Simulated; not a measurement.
**C₃H₃NO: one molecule under many settings**

Aim: run C₃H₃NO under a spread of inputs, and see what each costs and gives.

Program: an electronic-structure code, Gaussian basis. Level of theory: the settings change from run to run. These are calculated values, not measurements.

### Step 1. The relaxed structure

An earlier PBE0-D4 in a triple-zeta def2 set relaxation fixed the geometry.

8 atoms, charge 0, spin multiplicity 1.

Atoms are counted from 1 here; the program's logs count them from 0.

Bond lengths: C1–N2 1.442 Å, C1–H6 1.094 Å, C1–H7 1.094 Å, C1–H8 1.094 Å, N2–C3 1.252 Å, C3–C4 1.342 Å, C4–O5 1.161 Å. Angles: N2–C1–H6 107.9°, N2–C1–H7 107.9°, N2–C1–H8 114.0°, H6–C1–H7 106.3°, H6–C1–H8 110.2°, H7–C1–H8 110.2°, C1–N2–C3 117.9°, N2–C3–C4 138.0°, C3–C4–O5 157.4°.

### Step 2. wB97X-V/STO-3G

This run has the search for lower states set to off.

Contents of in.yaml:

```yaml
crystal:
  periodic: [false, false, false]
  atoms:
    - {symbol: C, position_ang: [-0.498550, -0.968538, 0.822109]}
    - {symbol: N, position_ang: [0.537959, -0.074069, 0.368528]}
    - {symbol: C, position_ang: [0.292402, 0.656116, -0.619028]}
    - {symbol: C, position_ang: [0.920715, 1.590305, -1.349708]}
    - {symbol: O, position_ang: [1.060493, 2.380047, -2.188725]}
    - {symbol: H, position_ang: [-0.702522, -0.741021, 1.872437]}
    - {symbol: H, position_ang: [-0.097123, -1.985876, 0.801003]}
    - {symbol: H, position_ang: [-1.421175, -0.914165, 0.237586]}
basis:
  gaussian: {orbitals: STO-3G}
hamiltonian: {xc: {name: wB97X-V}}
scf: {lower_state_search: off}
output: {forces: true}
```

Started as:

```bash
$ dft run in.yaml --threads 2 --pin off --events-out ev --progress --plain --max-ram 4352MiB
```

The log of the run, shortened:

```text
Functional definition: wB97X-V
  name "wB97X-V"
  cite "Mardirossian & Head-Gordon, Phys. Chem. Chem. Phys. 16, 9904 (2014) doi:10.1039/C3CP54374A"
  cite "Becke, J. Chem. Phys. 107, 8554 (1997) doi:10.1063/1.475007"
  cite "Vydrov & Van Voorhis, J. Chem. Phys. 133, 244103 (2010) doi:10.1063/1.3521275"
[...]
      + integral(e_c_pw_opposite_spin*poly(b97_u_opposite, cos0, cos1)) + vv10(b, c)
[...]
393 factors; integrals over basis functions are off by at most 3.8e-5 eV
137 factors; integrals over basis functions are off by at most 1.3e-6 eV
[...]
mean field -6604.93755012 eV, -242.7269779793 hartree, gradient 2.4e-6 eV, S^2 0.000000; 0 other end points of the search recorded, 0 dependent functions left out
[...]
reference -6604.93754925 eV, -242.7269779476 hartree; 18, 18 occupied and 10, 10 virtual orbitals, 393 factors
Total energy: -6604.93754925 eV, -242.7269779476 hartree
Atom 0 at    -0.498550    -0.968538     0.822109 Å, force    -1.544486    -1.389385     0.741507 eV/Å
Atom 1 at     0.537959    -0.074069     0.368528 Å, force     2.875167    -0.257394     1.924713 eV/Å
Atom 2 at     0.292402     0.656116    -0.619028 Å, force    -1.498968     1.337715    -2.402486 eV/Å
Atom 3 at     0.920715     1.590305    -1.349708 Å, force     0.172060    -4.020915     4.771614 eV/Å
Atom 4 at     1.060493     2.380047    -2.188725 Å, force     0.566494     4.737390    -5.186739 eV/Å
Atom 5 at    -0.702522    -0.741021     1.872437 Å, force    -0.220758     0.128887     0.396213 eV/Å
Atom 6 at    -0.097123    -1.985876     0.801003 Å, force     0.063300    -0.454855    -0.106286 eV/Å
Atom 7 at    -1.421175    -0.914165     0.237586 Å, force    -0.412808    -0.081444    -0.138536 eV/Å
Dipole moment:    -0.204078    -0.155999     0.065916 e Å
Checks for a lower state left out: stability, starts, cluster_reference, orbital_swaps, neighbouring_geometries, increment
```

Run time: 2.2 s. Hardware: 2 threads of Arm Neoverse V1, shared host.

Largest force 7.047 eV/Å, dipole 1.27 D.

### Step 3. PBE/def2-SVP

Options: multiplicity 3, a grid of angular degree 47, D3(BJ) dispersion.

in.yaml: that of step 2 with these lines changed.

```diff
@@ -12,5 +12,5 @@
 basis:
-  gaussian: {orbitals: STO-3G}
-hamiltonian: {xc: {name: wB97X-V}}
-scf: {lower_state_search: off}
+  gaussian: {orbitals: def2-SVP, final_grid: {core_spheres: 20, valence_spheres: 16, degree: 47}}
+magnetization: {spin_polarized: true, initial_magnetization: 2}
+hamiltonian: {xc: {name: PBE}, dispersion: d3bj}
 output: {forces: true}
```

The command is unchanged.

The log of the run, shortened:

```text
Functional definition: PBE
  name "PBE"
  cite "Perdew, Burke & Ernzerhof, Phys. Rev. Lett. 77, 3865 (1996) doi:10.1103/PhysRevLett.77.3865"
  parent pbe
[...]
963 factors; their error is unknown
[...]
mean field -6680.61146524 eV, -245.5079430666 hartree, gradient 3.4e-5 eV, S^2 2.003843; 0 other end points of the search recorded, 0 dependent functions left out
[...]
reference -6680.61149205 eV, -245.5079440516 hartree; 19, 17 occupied and 66, 68 virtual orbitals, 963 factors
Total energy: -6680.74304987 eV, -245.5127787124 hartree
Atom 0 at    -0.498550    -0.968538     0.822109 Å, force     0.814523    -0.318247     0.830210 eV/Å
Atom 1 at     0.537959    -0.074069     0.368528 Å, force    -1.365415    -1.051013     0.449870 eV/Å
Atom 2 at     0.292402     0.656116    -0.619028 Å, force     2.135131     1.793404    -0.877498 eV/Å
Atom 3 at     0.920715     1.590305    -1.349708 Å, force    -1.871247    -2.158916     1.451618 eV/Å
Atom 4 at     1.060493     2.380047    -2.188725 Å, force     0.971937     2.363422    -2.197769 eV/Å
Atom 5 at    -0.702522    -0.741021     1.872437 Å, force    -0.339782    -0.008074     0.577625 eV/Å
Atom 6 at    -0.097123    -1.985876     0.801003 Å, force    -0.017867    -0.669862     0.008003 eV/Å
Atom 7 at    -1.421175    -0.914165     0.237586 Å, force    -0.327280     0.049285    -0.242059 eV/Å
Dipole moment:    -0.226033    -0.330276     0.256080 e Å
```

Run time: 2.9 s. Hardware: 2 threads of Arm Neoverse V1, shared host.

Largest force 3.371 eV/Å, dipole 2.28 D, ⟨S²⟩ 2.004.

### Step 4. BHLYP/6-31G*

This run has multiplicity 3, restricted open-shell orbitals, atoms shaken by 0.08 Å, high accuracy, the search for lower states set to off.

Contents of in.yaml:

```yaml
crystal:
  periodic: [false, false, false]
  atoms:
    - {symbol: C, position_ang: [-0.708958, -0.871371, 0.701391]}
    - {symbol: N, position_ang: [0.482727, 0.002599, 0.418651]}
    - {symbol: C, position_ang: [0.399400, 0.647187, -0.580871]}
    - {symbol: C, position_ang: [0.953199, 1.642679, -1.401611]}
    - {symbol: O, position_ang: [0.924516, 2.302312, -2.209890]}
    - {symbol: H, position_ang: [-0.786974, -0.663242, 2.025043]}
    - {symbol: H, position_ang: [0.026116, -1.836012, 0.867853]}
    - {symbol: H, position_ang: [-1.329312, -0.940548, 0.205236]}
basis:
  gaussian: {orbitals: "6-31G*"}
magnetization: {spin_polarized: false, initial_magnetization: 2}
hamiltonian: {xc: {name: BHLYP}}
accuracy: high
scf: {lower_state_search: off}
output: {forces: true}
```

The command is unchanged.

The log of the run, shortened:

```text
Functional definition: BHLYP
  name "BHLYP"
  cite "Becke, J. Chem. Phys. 98, 1372 (1993) doi:10.1063/1.464304"
  cite "Becke, Phys. Rev. A 38, 3098 (1988) doi:10.1103/PhysRevA.38.3098"
  cite "Lee, Yang & Parr, Phys. Rev. B 37, 785 (1988) doi:10.1103/PhysRevB.37.785"
[...]
1759 factors; integrals over basis functions are off by at most 8.2e-9 eV
[...]
mean field -6682.87730140 eV, -245.5912110095 hartree, gradient 5.2e-8 eV, S^2 2.000000; 0 other end points of the search recorded, 0 dependent functions left out
[...]
reference -6682.87732307 eV, -245.5912118059 hartree; 19, 17 occupied and 62, 64 virtual orbitals, 1759 factors
Total energy: -6682.87732307 eV, -245.5912118059 hartree
Atom 0 at    -0.708958    -0.871371     0.701391 Å, force    26.131851    -0.281682    22.926322 eV/Å
Atom 1 at     0.482727     0.002599     0.418651 Å, force    -2.136287    -2.598164     3.090445 eV/Å
Atom 2 at     0.399400     0.647187    -0.580871 Å, force     2.219220     5.827411    -6.055173 eV/Å
Atom 3 at     0.953199     1.642679    -1.401611 Å, force    -2.294447   -15.648401    17.324612 eV/Å
Atom 4 at     0.924516     2.302312    -2.209890 Å, force     0.449230    13.456984   -15.985293 eV/Å
Atom 5 at    -0.786974    -0.663242     2.025043 Å, force    -1.131881    -0.514759    -4.542752 eV/Å
Atom 6 at     0.026116    -1.836012     0.867853 Å, force    -3.225918     1.399444    -0.912690 eV/Å
Atom 7 at    -1.329312    -0.940548     0.205236 Å, force   -20.011767    -1.640833   -15.845469 eV/Å
Dipole moment:    -0.184021    -0.193301     0.071175 e Å
Checks for a lower state left out: stability, starts, cluster_reference, orbital_swaps, neighbouring_geometries, increment
```

It took 5.5 s on 2 threads of Arm Neoverse V1, shared host.

Largest force 34.764 eV/Å, dipole 1.33 D.

### Step 5. B97/def2-SVP

Set apart from the defaults: charge +1, multiplicity 2, restricted open-shell orbitals, atoms shaken by 0.03 Å, density fitting with cc-pVTZ-jkfit.

Contents of in.yaml:

```yaml
crystal:
  periodic: [false, false, false]
  atoms:
    - {symbol: C, position_ang: [-0.551244, -0.938535, 0.842441]}
    - {symbol: N, position_ang: [0.510989, -0.054774, 0.405711]}
    - {symbol: C, position_ang: [0.238698, 0.663603, -0.641863]}
    - {symbol: C, position_ang: [0.936814, 1.527741, -1.340064]}
    - {symbol: O, position_ang: [1.079562, 2.415988, -2.204550]}
    - {symbol: H, position_ang: [-0.715998, -0.751510, 1.865256]}
    - {symbol: H, position_ang: [-0.058157, -1.985510, 0.823855]}
    - {symbol: H, position_ang: [-1.398824, -0.957454, 0.229473]}
basis:
  gaussian: {orbitals: def2-SVP, fitting: {mean_field: cc-pVTZ-jkfit}}
total_charge: 1
magnetization: {spin_polarized: false, initial_magnetization: 1}
hamiltonian: {xc: {name: B97}}
```

Same command.

The log of the run, shortened:

```text
Functional definition: B97
  name "B97"
  cite "Becke, J. Chem. Phys. 107, 8554 (1997) doi:10.1063/1.475007"
[...]
      + integral(e_c_pw_opposite_spin*poly(b97_u_opposite, cos0, cos1, cos2))
485 factors; integrals over basis functions are off by at most 1.6e-1 eV
[...]
mean field -6677.18353471 eV, -245.3819689431 hartree, gradient 5.4e-5 eV, S^2 0.750000; 0 other end points of the search recorded, 0 dependent functions left out
reference -6677.18355092 eV, -245.3819695388 hartree; 18, 17 occupied and 67, 68 virtual orbitals, 485 factors
Total energy: -6677.18355092 eV, -245.3819695388 hartree
```

Run time: 3.8 s. Hardware: 2 threads of Arm Neoverse V1, shared host.

### Step 6. BHLYP/def2-TZVPD

Set apart from the defaults: D3(BJ) dispersion, high accuracy.

Contents of in.yaml:

```yaml
crystal:
  periodic: [false, false, false]
  atoms:
    - {symbol: C, position_ang: [-0.498550, -0.968538, 0.822109]}
    - {symbol: N, position_ang: [0.537959, -0.074069, 0.368528]}
    - {symbol: C, position_ang: [0.292402, 0.656116, -0.619028]}
    - {symbol: C, position_ang: [0.920715, 1.590305, -1.349708]}
    - {symbol: O, position_ang: [1.060493, 2.380047, -2.188725]}
    - {symbol: H, position_ang: [-0.702522, -0.741021, 1.872437]}
    - {symbol: H, position_ang: [-0.097123, -1.985876, 0.801003]}
    - {symbol: H, position_ang: [-1.421175, -0.914165, 0.237586]}
basis:
  gaussian: {orbitals: def2-TZVPD}
hamiltonian: {xc: {name: BHLYP}, dispersion: d3bj}
accuracy: high
output: {forces: true}
```

Same command.

The log of the run, shortened:

```text
Functional definition: BHLYP
  name "BHLYP"
  cite "Becke, J. Chem. Phys. 98, 1372 (1993) doi:10.1063/1.464304"
  cite "Becke, Phys. Rev. A 38, 3098 (1988) doi:10.1103/PhysRevA.38.3098"
  cite "Lee, Yang & Parr, Phys. Rev. B 37, 785 (1988) doi:10.1103/PhysRevB.37.785"
[...]
3405 factors; integrals over basis functions are off by at most 4.9e-9 eV
[...]
mean field -6692.44024433 eV, -245.9426426801 hartree, gradient 4.9e-8 eV, S^2 0.000000; 0 other end points of the search recorded, 0 dependent functions left out
[...]
reference -6692.44027399 eV, -245.9426437700 hartree; 18, 18 occupied and 197, 197 virtual orbitals, 3405 factors
Total energy: -6692.61184547 eV, -245.9489489058 hartree
Atom 0 at    -0.498550    -0.968538     0.822109 Å, force    -0.122637    -0.221310     0.187945 eV/Å
Atom 1 at     0.537959    -0.074069     0.368528 Å, force    -0.251980     0.497335    -0.720762 eV/Å
Atom 2 at     0.292402     0.656116    -0.619028 Å, force     0.338963    -0.331853     0.577267 eV/Å
Atom 3 at     0.920715     1.590305    -1.349708 Å, force    -0.027374     0.803111    -0.948990 eV/Å
Atom 4 at     1.060493     2.380047    -2.188725 Å, force    -0.134134    -0.998609     1.085035 eV/Å
Atom 5 at    -0.702522    -0.741021     1.872437 Å, force     0.035950    -0.040896    -0.309525 eV/Å
Atom 6 at    -0.097123    -1.985876     0.801003 Å, force    -0.123702     0.287700    -0.026744 eV/Å
Atom 7 at    -1.421175    -0.914165     0.237586 Å, force     0.284914     0.004524     0.155774 eV/Å
Dipole moment:    -0.207614    -0.299595     0.230833 e Å
```

Run time: 23 s. Hardware: 2 threads of Arm Neoverse V1, shared host; peak memory 1.1 GiB.

Largest force 1.481 eV/Å, dipole 2.07 D.

(Part 1 of 2 ends here.)
